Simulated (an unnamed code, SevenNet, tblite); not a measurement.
Ladder of methods for the lattice constant a of 1T (CdI2-type) ZrSe2

Reference value: 3.77 Å (measured, temperature not stated, no zero-point or thermal correction; as tabulated in Björkman (2014), arXiv:1406.2436).

```csv
level (code),value (Å)
GFN1-xTB (tblite),3.898
SevenNet-l3i5 (SevenNet),?
LDA (unnamed code),3.694
PBE (unnamed code),3.798
PBE-D3(BJ) (unnamed code),3.735
rVV10 (unnamed code),?
HSE06 (unnamed code),3.792
```

Question: Some entries are withheld; supply them.

Answer: 
- SevenNet-l3i5 (SevenNet), value (Å): 3.802
- rVV10 (unnamed code), value (Å): 3.820

Differences against the reference: GFN1-xTB +3.40 %, SevenNet-l3i5 +0.85 %, LDA -2.02 %, PBE +0.74 %, PBE-D3(BJ) -0.93 %, rVV10 +1.33 %, HSE06 +0.58 %.

The reference's temperature isn't stated, so close values are not ranked against it. Off by more than 1.25 % (a bound picked here): GFN1-xTB (+3.40 %), LDA (-2.02 %), rVV10 (+1.33 %).

The measured value isn't corrected to a static lattice, so vibrations enter the comparison. A static lattice is as a rule a little smaller than the measured one.  GFN1-xTB: the method was fitted mainly to molecules. GFN1-xTB: this level closes the gap of the solid. GFN1-xTB: the run uses a supercell at the zone centre in place of a k mesh. LDA, PBE, HSE06: the cell comes from a level without a dispersion term, which matters for the spacing of layers, chains or molecules. Cutoffs and k meshes differ between the levels. The unnamed code's density-functional and Hartree–Fock values are scalar-relativistic unless marked +SOC, with PAW data made under PBE.

Machine-learned potentials (SevenNet-l3i5) are trained on DFT data, which may include these solids.

Differences are worked out from the printed values.
